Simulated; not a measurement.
RbBr (rock salt, Fm-3m), DFT-PBE with PAW potentials, all energies at zero smearing, with the estimated change up to a 700 eV cutoff added, with one set of potentials and settings (totals compare only within such a set). Cell of 2 atoms (1 Rb, 1 Br): -6054.071 eV.

```tsv
element	reference phase	E (eV/atom)
Rb	Cmcm, 2 atoms in the cell	-3267.3525
Br	Cmce, 4 atoms in the cell	-2783.1821
```

Formation energy per atom, worked out: (-6054.071 − 1×(-3267.3525) − 1×(-2783.1821))/2 = -1.768 eV/atom (-171 kJ per mol of atoms), at 0 K, without zero-point energy or fitted corrections.

Measured, for comparison: ΔH_f (eV/atom) -2.04 [room temperature; 298 K; as given in Amanda Wang, Ryan Kingsbury, Matthew McDermott et al., Scientific Reports (2021), doi:10.1038/s41598-021-94550-5] against -1.77. The calculation is for a static lattice.

The PBE relaxation kept the symmetry of its start; phonons on a q-mesh show no instability. The references are the lowest solids computed at this level, not always the standard phases.

Potentials: the later of the program's two PAW sets.
